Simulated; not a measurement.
# PH4+ (singlet): inputs that go wrong at a displaced geometry (v2)

3 inputs are run for PH4+ (singlet) as typed; the log has to tell whether the result can be used and what must change.

The runs use an electronic-structure code, Gaussian basis; the settings change from run to run.

10 further runs of the same task are left out: 4 that didn't finish, 6 set aside as unsound or not needed.

**1. The geometry**

The geometry is a PBE0/def2-TZVP stationary point (not a proven minimum) with its atoms shifted at random (size 0.100 Å).

5 atoms, charge 1, spin multiplicity 1.

Atoms are counted from 1 here; the program's logs count them from 0.

Bond lengths: P1–H2 1.325 Å, P1–H3 1.469 Å, P1–H4 1.347 Å, P1–H5 1.451 Å. Angles: H2–P1–H3 107.7°, H2–P1–H4 108.8°, H2–P1–H5 122.1°, H3–P1–H4 105.1°, H3–P1–H5 106.2°, H4–P1–H5 105.8°.

**2. Input 1**

The input, in.yaml:

```yaml
crystal:
  periodic: [false, false, false]
  atoms:
    - {symbol: P, position_ang: [0.010552, 0.005570, 0.001285]}
    - {symbol: H, position_ang: [0.652851, 0.824227, 0.821380]}
    - {symbol: H, position_ang: [-0.888681, -0.824658, 0.813494]}
    - {symbol: H, position_ang: [-0.800916, 0.733269, -0.789692]}
    - {symbol: H, position_ang: [0.712477, -0.904006, -0.884664]}
basis:
  gaussian: {orbitals: STO-3G}
total_charge: 1
correlation: {method: sc_nevpt2, electrons: all, active_space: {window: {electrons: 6, orbitals: 3}, states: [{multiplicity: 1, weights: [1, 1, 1]}], root: 0}}
```

On the command line:

```sh
$ dft run in.yaml --threads 1 --pin off --events-out ev --progress --plain --max-ram 2393MiB
```

Output:

```text
Functional definition: HF
  name "HF"
  cite "Fock, Z. Phys. 61, 126 (1930) doi:10.1007/BF01340294"
  parent pbe
  exchange = exact_x
  correlation = 0
201 factors; integrals over basis functions are off by at most 2.2e-8 eV
mean field evaluation 1: about -9224.9368 eV, gradient 2.2e0 eV
mean field evaluation 2: about -9224.9293 eV, gradient 2.2e0 eV
mean field evaluation 4: about -9224.9474 eV, gradient 3.0e-2 eV
mean field evaluation 8: about -9224.9474 eV, gradient 1.3e-6 eV
mean field -9224.94736623 eV, -339.0105628152 hartree, gradient 1.3e-6 eV, S^2 0.000000; 0 other end points of the search recorded, 0 dependent functions left out
reference -9224.94736623 eV, -339.0105628152 hartree; 9, 9 occupied and 4, 4 virtual orbitals, 201 factors
Error: 3 states are sought, and the space of determinants holds 1 states of this symmetry and spin
```

Wall time 0.06 s (1 thread of Arm Neoverse V2, shared host).

Diagnosis: The run stopped with an error. It says: «3 states are sought, and the space of determinants holds 1 states of this symmetry and spin». Cure: ask for fewer states or enlarge the space.

**3. Input 2**

The input, in.yaml:

```yaml
crystal:
  periodic: [false, false, false]
  atoms:
    - {symbol: P, position_ang: [0.952851, 0.874227, 0.871380]}
    - {symbol: H, position_ang: [0.652851, 0.824227, 0.821380]}
    - {symbol: H, position_ang: [-0.888681, -0.824658, 0.813494]}
    - {symbol: H, position_ang: [-0.800916, 0.733269, -0.789692]}
    - {symbol: H, position_ang: [0.712477, -0.904006, -0.884664]}
basis:
  gaussian: {orbitals: "6-31G*"}
total_charge: 1
magnetization: {spin_polarized: false}
correlation: {method: bccd, electrons: outside_noble_gas, diis_vectors: 2}
output: {forces: true}
```

The command is unchanged.

Output (excerpt; [...] marks lines left out):

```text
Functional definition: HF
  name "HF"
  cite "Fock, Z. Phys. 61, 126 (1930) doi:10.1007/BF01340294"
  parent pbe
[...]
296 factors; integrals over basis functions are off by at most 1.5e-4 eV
[...]
mean field -9133.89982510 eV, -335.6646273927 hartree, gradient 8.9e-6 eV, S^2 0.000000; 3 other end points of the search recorded, 0 dependent functions left out; unrestricted orbitals would lower it
[...]
determinant -9133.89982510 eV, -335.6646273927 hartree, with singles and doubles -9140.81208407 eV, -335.9186482247 hartree
determinant -9131.89622420 eV, -335.5909964178 hartree, with singles and doubles -9139.25504805 eV, -335.8614282064 hartree
[...]
unrestricted determinant -9138.72222539 eV, -335.8418473345 hartree, S^2 2.6998
5 core orbitals not correlated: weight in the atoms' cores, before any rotation towards them, 0.998 or more for the frozen orbitals, at most 0.000 for the correlated occupied ones
reference -9133.89982510 eV, -335.6646273927 hartree; 4, 4 occupied and 18, 18 virtual orbitals, 296 factors
second order -4.83604058 eV of doubles, -0.00000000 eV of singles
cycle   1  -6.97373661 eV  change   -6.1e-2 eV  update   1.4e-1
[...]
cycle  48  -7.11489442 eV  change    1.9e-6 eV  update   1.2e-6
[...]
Total energy: -9141.01471952 eV, -335.9260949400 hartree
Atom 0 at     0.952851     0.874227     0.871380 Å, force  1072.158497   176.184247   176.121873 eV/Å
Atom 1 at     0.652851     0.824227     0.821380 Å, force -1074.519329  -178.369930  -178.432180 eV/Å
Atom 2 at    -0.888681    -0.824658     0.813494 Å, force     0.630416     0.553083     0.695293 eV/Å
Atom 3 at    -0.800916     0.733269    -0.789692 Å, force     0.780013     0.822687     0.750747 eV/Å
Atom 4 at     0.712477    -0.904006    -0.884664 Å, force     0.950402     0.809913     0.864267 eV/Å
Dipole moment:    -0.186323    -0.170209    -0.206228 e Å
```

Wall time 0.93 s (1 thread of Arm Neoverse V2, shared host).

Diagnosis: The run converged, which proves nothing about the input. One atom lies on top of another. The shortest distance is 0.31 Å, against 1.32 Å in the geometry of step 1. Its energy belongs to another geometry. To mend it, restore its position.

**4. Input 3**

The input, in.yaml:

```yaml
crystal:
  periodic: [false, false, false]
  atoms:
    - {symbol: P, position_ang: [0.010552, 0.005570, 0.001285]}
    - {symbol: H, position_ang: [0.652851, 0.824227, 0.821380]}
    - {symbol: H, position_ang: [-0.888681, -0.824658, 0.813494]}
    - {symbol: H, position_ang: [-0.800916, 0.733269, -0.789692]}
    - {symbol: H, position_ang: [0.712477, -0.904006, -0.884664]}
basis:
  gaussian: {orbitals: def2-SVP}
total_charge: 1
correlation: {active_space: {ras: {orbitals: [4, 0, 29], electrons: 28, max_holes: 2, max_particles: 2}, fixed_orbitals: true}}
```

Same command.

Output:

```text
Functional definition: HF
  name "HF"
  cite "Fock, Z. Phys. 61, 126 (1930) doi:10.1007/BF01340294"
  parent pbe
  exchange = exact_x
  correlation = 0
367 factors; integrals over basis functions are off by at most 1.1e-3 eV
mean field evaluation 1: about -9323.7382 eV, gradient 1.2e1 eV
mean field evaluation 2: about -9323.7392 eV, gradient 1.2e1 eV
mean field evaluation 4: about -9324.4762 eV, gradient 8.6e-1 eV
mean field evaluation 8: about -9324.4816 eV, gradient 2.1e-6 eV
mean field -9324.48159923 eV, -342.6683784109 hartree, gradient 3.7e-6 eV, S^2 0.000000; 0 other end points of the search recorded, 0 dependent functions left out
reference -9324.48159923 eV, -342.6683784109 hartree; 9, 9 occupied and 29, 29 virtual orbitals, 367 factors
Error: 28 electrons in 33 orbitals form no window around the highest filled level of the reference
```

Run time: 0.09 s. Hardware: 1 thread of Arm Neoverse V2, shared host.

What is wrong: The run stopped with an error. The electron count of the restricted space is wrong. Cure: count the correlated electrons again.

**5. Summary**

| input | level | ended | cause | time |
| --- | --- | --- | --- | --- |
| 1 | NEVPT2(6,3)/STO-3G | stopped by an error | 3 states are sought, and the space of determinants holds 1 states of this symmetry and spin | 0.06 s |
| 2 | BCCD on RHF/6-31G* | converged | one atom lies on top of another | 0.93 s |
| 3 | CISD/def2-SVP | stopped by an error | the electron count of the restricted space is wrong | 0.09 s |

2 stopped by an error, 1 converged. The input that converges on a wrong geometry or spin is the dangerous one: no error points at it, so geometry and ⟨S²⟩ have to be checked.
